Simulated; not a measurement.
**Si(iPr)H3 (C₃H₁₀Si): a spread of methods and bases**

Aim: run Si(iPr)H3 (C₃H₁₀Si) under a spread of inputs, and see what each costs and gives.

Computed with an electronic-structure code, Gaussian basis. Level: the settings change from run to run.

## 1. The geometry

The geometry comes from an earlier relaxation with PBE0-D4/def2-SVP; it is a stationary point, not always the lowest conformer.

14 atoms, charge 0, spin multiplicity 1.

Atoms are counted from 1 here; the program's logs count them from 0.

Bond lengths: Si1–C2 1.896 Å, Si1–H12 1.497 Å, Si1–H13 1.497 Å, Si1–H14 1.499 Å, C2–C3 1.529 Å, C2–C4 1.529 Å, C2–H5 1.106 Å, C3–H6 1.101 Å, C3–H7 1.103 Å, C3–H8 1.103 Å, C4–H9 1.103 Å, C4–H10 1.101 Å, C4–H11 1.103 Å. Angles: C2–Si1–H12 110.8°, C2–Si1–H13 110.7°, C2–Si1–H14 110.0°, H12–Si1–H13 108.6°, H12–Si1–H14 108.4°, H13–Si1–H14 108.4°, Si1–C2–C3 111.3°, Si1–C2–C4 111.2°, Si1–C2–H5 105.5°, C3–C2–C4 111.9°, C3–C2–H5 108.4°, C4–C2–H5 108.4°, C2–C3–H6 112.2°, C2–C3–H7 111.3°, C2–C3–H8 111.0°, H6–C3–H7 107.5°, H6–C3–H8 107.5°, H7–C3–H8 107.1° and more.

## 2. BHLYP/6-31G*

Options: density fitting with def2-universal-jkfit, D4 dispersion.

The input, in.yaml:

```yaml
crystal:
  periodic: [false, false, false]
  atoms:
    - {symbol: Si, position_ang: [0.191736, 0.362657, -1.635354]}
    - {symbol: C, position_ang: [0.175158, 0.324375, 0.260191]}
    - {symbol: C, position_ang: [0.977221, -0.860618, 0.798592]}
    - {symbol: C, position_ang: [-1.255278, 0.336318, 0.800185]}
    - {symbol: H, position_ang: [0.676066, 1.258104, 0.578372]}
    - {symbol: H, position_ang: [2.022160, -0.847341, 0.450790]}
    - {symbol: H, position_ang: [0.534668, -1.820393, 0.482904]}
    - {symbol: H, position_ang: [0.994581, -0.858227, 1.901709]}
    - {symbol: H, position_ang: [-1.262001, 0.357899, 1.903189]}
    - {symbol: H, position_ang: [-1.825603, 1.210545, 0.448478]}
    - {symbol: H, position_ang: [-1.807243, -0.566625, 0.489355]}
    - {symbol: H, position_ang: [1.596393, 0.373114, -2.153668]}
    - {symbol: H, position_ang: [-0.515114, 1.579511, -2.146674]}
    - {symbol: H, position_ang: [-0.502745, -0.849318, -2.178069]}
basis:
  gaussian: {orbitals: "6-31G*", fitting: {mean_field: def2-universal-jkfit}}
hamiltonian: {xc: {name: BHLYP}, dispersion: d4}
```

On the command line:

```sh
> dft run in.yaml --threads 4 --pin off --events-out ev --progress --plain --max-ram 3916MiB
```

Log:

```text
Functional definition: BHLYP
  name "BHLYP"
  cite "Becke, J. Chem. Phys. 98, 1372 (1993) doi:10.1063/1.464304"
  cite "Becke, Phys. Rev. A 38, 3098 (1988) doi:10.1103/PhysRevA.38.3098"
  cite "Lee, Yang & Parr, Phys. Rev. B 37, 785 (1988) doi:10.1103/PhysRevB.37.785"
  parameter a = 0.5
  exchange = (1 - a)*b88_x + a*exact_x
  correlation = lyp_c
533 factors; integrals over basis functions are off by at most 7.7e-2 eV
mean field evaluation 1: about -11145.5733 eV, gradient 3.8e1 eV
mean field evaluation 2: about -11146.3756 eV, gradient 3.3e1 eV
mean field evaluation 4: about -11149.1117 eV, gradient 1.2e0 eV
mean field evaluation 8: about -11149.1140 eV, gradient 4.8e-3 eV
mean field -11149.11401412 eV, -409.7223828779 hartree, gradient 3.0e-5 eV, S^2 0.000000; 0 other end points of the search recorded, 0 dependent functions left out
reference -11149.11417061 eV, -409.7223886289 hartree; 21, 21 occupied and 63, 63 virtual orbitals, 533 factors
Total energy: -11149.42635993 eV, -409.7338613748 hartree
```

Run time: 0.6 s. Hardware: 4 threads of Intel Xeon at 2.80GHz, shared host.

## 3. PBE/def2-mTZVPP

Set apart from the defaults: charge -1, multiplicity 2, D4 dispersion.

Changes to in.yaml since step 2:

```diff
@@ -18,3 +18,6 @@
 basis:
-  gaussian: {orbitals: "6-31G*", fitting: {mean_field: def2-universal-jkfit}}
-hamiltonian: {xc: {name: BHLYP}, dispersion: d4}
+  gaussian: {orbitals: def2-mTZVPP}
+total_charge: -1
+magnetization: {spin_polarized: true, initial_magnetization: 1}
+hamiltonian: {xc: {name: PBE}, dispersion: d4}
+scf: {omitted_lower_state_checks: [starts]}
```

Launched as before.

Log:

```text
Functional definition: PBE
  name "PBE"
  cite "Perdew, Burke & Ernzerhof, Phys. Rev. Lett. 77, 3865 (1996) doi:10.1103/PhysRevLett.77.3865"
  parent pbe
  parameter kappa = 0.804
  parameter beta = 0.06672455060314922
  exchange = pbe_x(kappa = kappa, mu = beta*pi^2/3)
  correlation = pbe_c(beta = beta)
these checks for a lower state are left out or cut short: starts
1376 factors; their error is unknown
mean field evaluation 1: about -11134.4642 eV, gradient 3.7e1 eV
mean field evaluation 2: about -11122.1402 eV, gradient 6.0e1 eV
mean field evaluation 4: about -11141.4595 eV, gradient 3.1e0 eV
mean field evaluation 8: about -11141.5215 eV, gradient 7.5e-2 eV
mean field evaluation 16: about -11141.4895 eV, gradient 1.5e-4 eV
mean field -11141.48948908 eV, -409.4421867507 hartree, gradient 2.1e-5 eV, S^2 0.750974; 0 other end points of the search recorded, 0 dependent functions left out
reference -11141.48953750 eV, -409.4421885304 hartree; 22, 21 occupied and 112, 113 virtual orbitals, 1376 factors
Total energy: -11141.81958518 eV, -409.4543175587 hartree
Checks for a lower state left out: starts
```

Run time: 1.6 s. Hardware: 4 threads of Intel Xeon at 2.80GHz, shared host.

⟨S²⟩ 0.751.

## 4. BLYP/cc-pVDZ

Options: multiplicity 3, atoms shaken by 0.15 Å.

The input, in.yaml:

```yaml
crystal:
  periodic: [false, false, false]
  atoms:
    - {symbol: Si, position_ang: [-0.003776, 0.028564, -1.808285]}
    - {symbol: C, position_ang: [0.059171, 0.208448, 0.181639]}
    - {symbol: C, position_ang: [0.868817, -0.910409, 0.700497]}
    - {symbol: C, position_ang: [-1.390112, 0.264085, 0.795507]}
    - {symbol: H, position_ang: [0.661815, 1.290115, 0.761858]}
    - {symbol: H, position_ang: [2.317852, -0.610168, 0.487713]}
    - {symbol: H, position_ang: [0.598318, -1.825016, 0.441623]}
    - {symbol: H, position_ang: [0.951560, -0.809606, 1.790390]}
    - {symbol: H, position_ang: [-1.242517, 0.546565, 2.001823]}
    - {symbol: H, position_ang: [-1.881119, 1.248205, 0.577244]}
    - {symbol: H, position_ang: [-1.649537, -0.570308, 0.364084]}
    - {symbol: H, position_ang: [1.679677, 0.571304, -2.040151]}
    - {symbol: H, position_ang: [-0.598284, 1.421109, -2.208915]}
    - {symbol: H, position_ang: [-0.459307, -0.909356, -2.216335]}
basis:
  gaussian: {orbitals: cc-pVDZ}
magnetization: {spin_polarized: true, initial_magnetization: 2}
hamiltonian: {xc: {name: BLYP}}
output: {forces: true}
```

The command is unchanged.

Log:

```text
Functional definition: BLYP
  name "BLYP"
  cite "Becke, Phys. Rev. A 38, 3098 (1988) doi:10.1103/PhysRevA.38.3098"
  cite "Lee, Yang & Parr, Phys. Rev. B 37, 785 (1988) doi:10.1103/PhysRevB.37.785"
  parameter beta = 0.0042
  parameter a = 0.04918
  parameter b = 0.132
  parameter c = 0.2533
  parameter d = 0.349
  exchange = b88_x(beta = beta)
  correlation = lyp_c(a = a, b = b, c = c, d = d)
1358 factors; their error is unknown
mean field evaluation 1: about -11117.5805 eV, gradient 5.6e1 eV
mean field evaluation 2: about -10934.7177 eV, gradient 1.5e2 eV
mean field evaluation 4: about -11126.0869 eV, gradient 3.5e1 eV
mean field evaluation 8: about -11137.0341 eV, gradient 4.2e0 eV
mean field evaluation 16: about -11137.2106 eV, gradient 6.7e-2 eV
mean field evaluation 32: about -11137.2106 eV, gradient 1.0e-5 eV
mean field evaluation 64: about -11135.8041 eV, gradient 1.9e0 eV
mean field -11137.21062876 eV, -409.2849415344 hartree, gradient 1.0e-5 eV, S^2 2.006977; 8 other end points of the search recorded, 0 dependent functions left out
the calculation of the forces begins
reference -11137.21102270 eV, -409.2849560116 hartree; 22, 20 occupied and 88, 90 virtual orbitals, 1358 factors
Total energy: -11137.21102270 eV, -409.2849560116 hartree
Atom 0 at    -0.003776     0.028564    -1.808285 Å, force     5.761165    14.882706     4.480035 eV/Å
Atom 1 at     0.059171     0.208448     0.181639 Å, force     2.750106     2.736594     3.016104 eV/Å
Atom 2 at     0.868817    -0.910409     0.700497 Å, force     4.459059     4.998338     1.109630 eV/Å
Atom 3 at    -1.390112     0.264085     0.795507 Å, force     2.698679     7.208298     3.349108 eV/Å
Atom 4 at     0.661815     1.290115     0.761858 Å, force    -1.019635    -1.940014    -1.607320 eV/Å
Atom 5 at     2.317852    -0.610168     0.487713 Å, force    -2.862516    -0.755552     0.144889 eV/Å
Atom 6 at     0.598318    -1.825016     0.441623 Å, force    -1.093312    -5.019557    -1.666526 eV/Å
Atom 7 at     0.951560    -0.809606     1.790390 Å, force     0.052470    -0.072771     0.478868 eV/Å
Atom 8 at    -1.242517     0.546565     2.001823 Å, force    -0.052970    -1.579599    -2.237849 eV/Å
Atom 9 at    -1.881119     1.248205     0.577244 Å, force    -0.444218    -0.729700    -0.830044 eV/Å
Atom 10 at    -1.649537    -0.570308     0.364084 Å, force    -3.622751    -5.288510    -1.503842 eV/Å
Atom 11 at     1.679677     0.571304    -2.040151 Å, force    -0.326854    -0.410979     0.717780 eV/Å
Atom 12 at    -0.598284     1.421109    -2.208915 Å, force    -0.222502    -1.064274    -0.019581 eV/Å
Atom 13 at    -0.459307    -0.909356    -2.216335 Å, force    -6.076722   -12.964978    -5.431252 eV/Å
Dipole moment:    -0.267615    -0.228360     0.282631 e Å
```

Run time: 4.4 s. Hardware: 4 threads of Intel Xeon at 2.80GHz, shared host.

Largest force 16.576 eV/Å, dipole 2.17 D, ⟨S²⟩ 2.007.

## 5. rPW86-PBE/def2-SVPD

Set apart from the defaults: unrestricted orbitals, the search for lower states set to light.

The input, in.yaml:

```yaml
crystal:
  periodic: [false, false, false]
  atoms:
    - {symbol: Si, position_ang: [0.191736, 0.362657, -1.635354]}
    - {symbol: C, position_ang: [0.175158, 0.324375, 0.260191]}
    - {symbol: C, position_ang: [0.977221, -0.860618, 0.798592]}
    - {symbol: C, position_ang: [-1.255278, 0.336318, 0.800185]}
    - {symbol: H, position_ang: [0.676066, 1.258104, 0.578372]}
    - {symbol: H, position_ang: [2.022160, -0.847341, 0.450790]}
    - {symbol: H, position_ang: [0.534668, -1.820393, 0.482904]}
    - {symbol: H, position_ang: [0.994581, -0.858227, 1.901709]}
    - {symbol: H, position_ang: [-1.262001, 0.357899, 1.903189]}
    - {symbol: H, position_ang: [-1.825603, 1.210545, 0.448478]}
    - {symbol: H, position_ang: [-1.807243, -0.566625, 0.489355]}
    - {symbol: H, position_ang: [1.596393, 0.373114, -2.153668]}
    - {symbol: H, position_ang: [-0.515114, 1.579511, -2.146674]}
    - {symbol: H, position_ang: [-0.502745, -0.849318, -2.178069]}
basis:
  gaussian: {orbitals: def2-SVPD}
magnetization: {spin_polarized: true, initial_magnetization: 0}
hamiltonian: {xc: {name: rPW86-PBE}}
scf: {lower_state_search: light}
```

Launched as before.

Log:

```text
Functional definition: rPW86-PBE
  name "rPW86-PBE"
  cite "Murray, Lee & Langreth, J. Chem. Theory Comput. 5, 2754 (2009) doi:10.1021/ct900365q"
  cite "Perdew, Burke & Ernzerhof, Phys. Rev. Lett. 77, 3865 (1996) doi:10.1103/PhysRevLett.77.3865"
  parent pbe
  exchange = rpw86_x
  correlation = pbe_c
1375 factors; their error is unknown
mean field evaluation 1: about -11150.6206 eV, gradient 4.9e1 eV
mean field evaluation 2: about -11121.5584 eV, gradient 8.6e1 eV
mean field evaluation 4: about -11162.9431 eV, gradient 6.3e0 eV
mean field evaluation 8: about -11163.1266 eV, gradient 5.8e-2 eV
mean field evaluation 16: about -11163.0649 eV, gradient 5.9e-5 eV
mean field -11163.06488113 eV, -410.2350677843 hartree, gradient 1.7e-5 eV, S^2 0.000000; 0 other end points of the search recorded, 0 dependent functions left out
reference -11163.06500538 eV, -410.2350723507 hartree; 21, 21 occupied and 143, 143 virtual orbitals, 1375 factors
Total energy: -11163.06500538 eV, -410.2350723507 hartree
```

It took 5.5 s on 4 threads of Intel Xeon at 2.80GHz, shared host.

⟨S²⟩ 0.000.

## 6. The runs in one table

```csv
level,charge,multiplicity,geometry,functions,energy (eV),time
BHLYP/6-31G*,0,1,relaxed,84,-11149.426,0.6 s
PBE/def2-mTZVPP,-1,2,relaxed,134,-11141.820,1.6 s
BLYP/cc-pVDZ,0,3,shaken,110,-11137.211,4.4 s
rPW86-PBE/def2-SVPD,0,1,relaxed,164,-11163.065,5.5 s
```

## 7. Summary of results

| quantity | value |
| --- | --- |
| runs | 4 |
| quickest | BHLYP/6-31G*, 0.6 s |
| slowest | rPW86-PBE/def2-SVPD, 5.5 s |
| spread of total energies, same state and geometry | 13.6 eV |

What this shows: Run time spans a factor of 9, from BHLYP/6-31G* to rPW86-PBE/def2-SVPD. The jobs differ in tasks and options as well as level. 
